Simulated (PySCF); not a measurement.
PySCF input (PW6B95/def2-TZVPD):

```python
from pyscf import gto, scf, dft

mol = gto.M(
    atom='''
    C     0.04224489   -0.56967492    0.04211330
    O    -0.04486502    0.78779394   -0.03501777
    H     1.07433732   -0.94369547   -0.01301193
    H    -0.49479825   -0.99234206    0.90297455
    H    -0.47408828   -0.94826445   -0.86250030
    ''',
    basis='def2-tzvpd',
    charge=0,
    spin=1,
    verbose=4,
)

mf = dft.UKS(mol, xc='pw6b95').density_fit(auxbasis='def2-universal-jkfit')
mf.grids.level = 3
mf.conv_tol = 1e-9
mf.max_cycle = 100
mf.max_memory = 1500
mf.kernel()
if not mf.converged:
    mf = mf.newton()
    mf.kernel(mf.make_rdm1())
for _ in range(2):
    mo, _, stable, _ = mf.stability(return_status=True)
    if stable:
        break
    mf.kernel(mf.make_rdm1(mo, mf.mo_occ))
mf.analyze()
```

Output:

```
PySCF version 2.14.0

[INPUT] verbose = 4
[INPUT] num. atoms = 5
[INPUT] num. electrons = 17
[INPUT] charge = 0
[INPUT] spin (= nelec alpha-beta = 2S) = 1
[INPUT] symmetry False subgroup None
[INPUT] Mole.unit = angstrom
[INPUT] Symbol           X                Y                Z      unit          X                Y                Z       unit  Magmom
[INPUT]  1 C      0.042244890000  -0.569674920000   0.042113300000 AA    0.079831272262  -1.076529578834   0.079582603202 Bohr   0.0
[INPUT]  2 O     -0.044865020000   0.787793940000  -0.035017770000 AA   -0.084782600373   1.488714789192  -0.066173994793 Bohr   0.0
[INPUT]  3 H      1.074337320000  -0.943695470000  -0.013011930000 AA    2.030203300199  -1.783325983293  -0.024588984052 Bohr   0.0
[INPUT]  4 H     -0.494798250000  -0.992342060000   0.902974550000 AA   -0.935033179414  -1.875254715287   1.706374596952 Bohr   0.0
[INPUT]  5 H     -0.474088280000  -0.948264450000  -0.862500300000 AA   -0.895897008066  -1.791960104161  -1.629889349355 Bohr   0.0

nuclear repulsion = 34.4307266839593
number of shells = 42
number of NR pGTOs = 140
number of NR cGTOs = 104
basis = def2-tzvpd
ecp = {}

******** <class 'pyscf.df.df_jk.DFUKS'> ********
method = DFUKS
initial guess = minao
damping factor = 0
level_shift factor = 0
DIIS = <class 'pyscf.scf.diis.CDIIS'>
diis_start_cycle = 1
diis_space = 8
diis_damp = 0
SCF conv_tol = 1e-09
SCF conv_tol_grad = None
SCF max_cycles = 100
direct_scf = False
number electrons alpha = 9  beta = 8
XC library pyscf.dft.libxc version 7.1.2
    S. Lehtola, C. Steigemann, M. J. T. Oliveira, and M. A. L. Marques,  SoftwareX 7, 1–5 (2018)
XC functionals = pw6b95
    Y. Zhao and D. G. Truhlar,  J. Phys. Chem. A 109, 5656 (2005)
radial grids:
    Treutler-Ahlrichs [JCP 102, 346 (1995); DOI:10.1063/1.469408] (M4) radial grids

becke partition: Becke, JCP 88, 2547 (1988); DOI:10.1063/1.454033
pruning grids: <function nwchem_prune>
grids dens level: 3
symmetrized grids: False
atomic radii adjust function: <function treutler_atomic_radii_adjust>
small_rho_cutoff = 0
Set gradient conv threshold to 3.16228e-05
tot grids = 57624
******** <class 'pyscf.df.df.DF'> ********
auxbasis = def2-universal-jkfit
init E= -115.213241141296
  alpha nocc = 9  HOMO = -0.330700518185811  LUMO = -0.00245072670832158
  beta  nocc = 8  HOMO = -0.341386329840858  LUMO = -0.330700518185812

WARN: HOMO -0.330700518185811 >= LUMO -0.330700518185812

[...]
  beta  nocc = 8  HOMO = -0.29280787859215  LUMO = -0.134632106935218
  HOMO = -0.292807878592  LUMO = -0.134632106935  gap/eV = 4.30418
Extra cycle  E= -115.230065627834  delta_E= -4.77e-11  |g|= 2.72e-06  |ddm|= 9.01e-06
converged SCF energy = -115.230065627834  <S^2> = 0.75383092  2S+1 = 2.0038273
uhf_internal: lowest eigs of H = [0.01162765 0.31900204 0.48531583]
<class 'pyscf.df.df_jk.DFUKS'> wavefunction is stable in the internal stability analysis
**** SCF Summaries ****
Total Energy =                        -115.230065627834108
Nuclear Repulsion Energy =              34.430726683959257
One-electron Energy =                 -224.531348393395831
Two-electron Energy =                   74.870556081602473
Two-electron Coulomb Energy =           90.095559826201324
DFT Exchange-Correlation Energy =      -15.225003744598855
HOMO-LUMO gap [eV] =                     4.304181981568154
**** MO energy ****
                             alpha | beta                alpha | beta
MO #1   energy= -19.3444058930867  | -19.3217241237873  occ= 1 | 1
MO #2   energy= -10.3513207311969  | -10.3518764471845  occ= 1 | 1
MO #3   energy= -1.06754115127276  | -1.01219585152665  occ= 1 | 1
MO #4   energy= -0.702713356091742 | -0.68368235658675  occ= 1 | 1
MO #5   energy= -0.510180624234046 | -0.480891090828507 occ= 1 | 1
MO #6   energy= -0.487649638416293 | -0.460099547071895 occ= 1 | 1
MO #7   energy= -0.463447871305785 | -0.440443070845184 occ= 1 | 1
MO #8   energy= -0.354951829129032 | -0.29280787859215  occ= 1 | 1
MO #9   energy= -0.31468666539995  | -0.134632106935218 occ= 1 | 0
MO #10  energy= 0.00894758581699406 | 0.0104132973172355 occ= 0 | 0
MO #11  energy= 0.0528117666911745 | 0.055842923666491  occ= 0 | 0
MO #12  energy= 0.0619088347389428 | 0.0634083294194246 occ= 0 | 0
MO #13  energy= 0.0636667218704613 | 0.0644340410789209 occ= 0 | 0
MO #14  energy= 0.0981502353541401 | 0.0995300529331245 occ= 0 | 0
MO #15  energy= 0.106362753160482  | 0.113158359133801  occ= 0 | 0
MO #16  energy= 0.11325848484673   | 0.114562321380979  occ= 0 | 0
MO #17  energy= 0.140547606797277  | 0.141569365971325  occ= 0 | 0
MO #18  energy= 0.141611946364389  | 0.147094464798931  occ= 0 | 0
MO #19  energy= 0.209319677598241  | 0.210927700840383  occ= 0 | 0
MO #20  energy= 0.236703077923356  | 0.239523919324764  occ= 0 | 0
MO #21  energy= 0.247958267594661  | 0.252503641356763  occ= 0 | 0
MO #22  energy= 0.252243261034834  | 0.253195556156149  occ= 0 | 0
MO #23  energy= 0.257717139948918  | 0.262839706595621  occ= 0 | 0
MO #24  energy= 0.274122659302971  | 0.281752363466941  occ= 0 | 0
MO #25  energy= 0.281332753811149  | 0.282541689756758  occ= 0 | 0
MO #26  energy= 0.290991783427323  | 0.291972203632513  occ= 0 | 0
MO #27  energy= 0.299649989871988  | 0.30172272872265   occ= 0 | 0
MO #28  energy= 0.303237418715055  | 0.305378387784608  occ= 0 | 0
MO #29  energy= 0.3068452728396    | 0.310725708776043  occ= 0 | 0
MO #30  energy= 0.329005663543185  | 0.33032924702729   occ= 0 | 0
MO #31  energy= 0.366999623791172  | 0.373870533990561  occ= 0 | 0
MO #32  energy= 0.370771482943925  | 0.384163143832993  occ= 0 | 0
MO #33  energy= 0.437892003348496  | 0.441170662669238  occ= 0 | 0
MO #34  energy= 0.450672882509707  | 0.453145226526164  occ= 0 | 0
MO #35  energy= 0.464562490131065  | 0.465961235336419  occ= 0 | 0
MO #36  energy= 0.538041954857513  | 0.542392785399745  occ= 0 | 0
MO #37  energy= 0.541326667271841  | 0.544076541754444  occ= 0 | 0
MO #38  energy= 0.570612628265789  | 0.577684111614115  occ= 0 | 0
MO #39  energy= 0.583488282289876  | 0.589072573340529  occ= 0 | 0
MO #40  energy= 0.589537736466685  | 0.595123061178102  occ= 0 | 0
MO #41  energy= 0.621138703147519  | 0.624499252297056  occ= 0 | 0
MO #42  energy= 0.674586518063383  | 0.680316983958684  occ= 0 | 0
MO #43  energy= 0.690580923312582  | 0.694178034959376  occ= 0 | 0
MO #44  energy= 0.70006214457446   | 0.701238658989299  occ= 0 | 0
MO #45  energy= 0.838570716698584  | 0.850638947646154  occ= 0 | 0
MO #46  energy= 0.865023279995764  | 0.87127364721528   occ= 0 | 0
MO #47  energy= 0.867508574225869  | 0.886110121283222  occ= 0 | 0
MO #48  energy= 0.991322995259724  | 0.996077746478408  occ= 0 | 0
MO #49  energy= 0.996839960232211  | 1.01375705457122   occ= 0 | 0
MO #50  energy= 1.03683023006875   | 1.04277174690886   occ= 0 | 0
MO #51  energy= 1.04143402753723   | 1.04300729768867   occ= 0 | 0
MO #52  energy= 1.05772252431144   | 1.06918941481973   occ= 0 | 0
MO #53  energy= 1.18649350128749   | 1.19151950507181   occ= 0 | 0
MO #54  energy= 1.58744191291797   | 1.59501492913702   occ= 0 | 0
MO #55  energy= 1.59878569248975   | 1.6100001315466    occ= 0 | 0
MO #56  energy= 1.62878654736996   | 1.64135418335487   occ= 0 | 0
MO #57  energy= 1.68591776399712   | 1.69324521042531   occ= 0 | 0
MO #58  energy= 1.6900921948687    | 1.71941657318623   occ= 0 | 0
MO #59  energy= 1.723180227674     | 1.72580699179264   occ= 0 | 0
MO #60  energy= 1.82777891652054   | 1.85632903497548   occ= 0 | 0
MO #61  energy= 1.83831251735364   | 1.86293044742433   occ= 0 | 0
MO #62  energy= 1.89053966142108   | 1.89606449197704   occ= 0 | 0
MO #63  energy= 2.05180200159613   | 2.06459420704429   occ= 0 | 0
MO #64  energy= 2.11174145253743   | 2.11782015971965   occ= 0 | 0
MO #65  energy= 2.14989866841838   | 2.1581878019494    occ= 0 | 0
MO #66  energy= 2.19358981377343   | 2.20949428193494   occ= 0 | 0
MO #67  energy= 2.40670584560712   | 2.41292331335464   occ= 0 | 0
MO #68  energy= 2.42035650689342   | 2.42586175099177   occ= 0 | 0
MO #69  energy= 2.44231440532077   | 2.45185437012032   occ= 0 | 0
MO #70  energy= 2.49141733154674   | 2.4977408030563    occ= 0 | 0
MO #71  energy= 2.5219225793072    | 2.54232205147909   occ= 0 | 0
MO #72  energy= 2.57532989573563   | 2.59053093168511   occ= 0 | 0
MO #73  energy= 2.59739911838675   | 2.59996583641812   occ= 0 | 0
MO #74  energy= 2.80897317625912   | 2.81637194298772   occ= 0 | 0
MO #75  energy= 2.93485583211182   | 2.96484808470434   occ= 0 | 0
MO #76  energy= 2.9552065066931    | 2.98131494469323   occ= 0 | 0
MO #77  energy= 3.13573559048919   | 3.14490476461775   occ= 0 | 0
MO #78  energy= 3.14288338149697   | 3.15580090025839   occ= 0 | 0
MO #79  energy= 3.15501875437887   | 3.16778200446823   occ= 0 | 0
MO #80  energy= 3.26656113983668   | 3.26791068745408   occ= 0 | 0
MO #81  energy= 3.2953799216608    | 3.31234200893996   occ= 0 | 0
MO #82  energy= 3.36740233129393   | 3.38409303896444   occ= 0 | 0
MO #83  energy= 3.45519092721143   | 3.45798722314284   occ= 0 | 0
MO #84  energy= 3.6019687827843    | 3.60490364996714   occ= 0 | 0
MO #85  energy= 3.60246199696417   | 3.61496141840048   occ= 0 | 0
MO #86  energy= 3.63351252389831   | 3.64492668053305   occ= 0 | 0
MO #87  energy= 4.17663176284573   | 4.17953706029178   occ= 0 | 0
MO #88  energy= 4.20974419171774   | 4.21934136131755   occ= 0 | 0
MO #89  energy= 4.37814477047421   | 4.38456596087067   occ= 0 | 0
MO #90  energy= 4.56733845616106   | 4.57984709239338   occ= 0 | 0
MO #91  energy= 5.10857634309206   | 5.16500077156148   occ= 0 | 0
MO #92  energy= 5.13193977665127   | 5.18466133630649   occ= 0 | 0
MO #93  energy= 5.33749680360894   | 5.37505319650556   occ= 0 | 0
MO #94  energy= 5.35794552857154   | 5.39753189050241   occ= 0 | 0
MO #95  energy= 5.80009747954889   | 5.84499055963932   occ= 0 | 0
MO #96  energy= 5.83340516706756   | 5.85041441201916   occ= 0 | 0
MO #97  energy= 6.03458287956554   | 6.05865721910932   occ= 0 | 0
MO #98  energy= 6.40301111809823   | 6.4822882212694    occ= 0 | 0
MO #99  energy= 6.40680855832472   | 6.48381682057632   occ= 0 | 0
MO #100 energy= 6.70732991477626   | 6.74940539530857   occ= 0 | 0
MO #101 energy= 6.73316611956258   | 6.77801122282463   occ= 0 | 0
MO #102 energy= 7.08258279726778   | 7.11186069125881   occ= 0 | 0
MO #103 energy= 22.5070458623937   | 22.5066945816589   occ= 0 | 0
MO #104 energy= 43.8075969276985   | 43.83104002809     occ= 0 | 0
[...]
```

It need not be the lowest isomer of its formula.
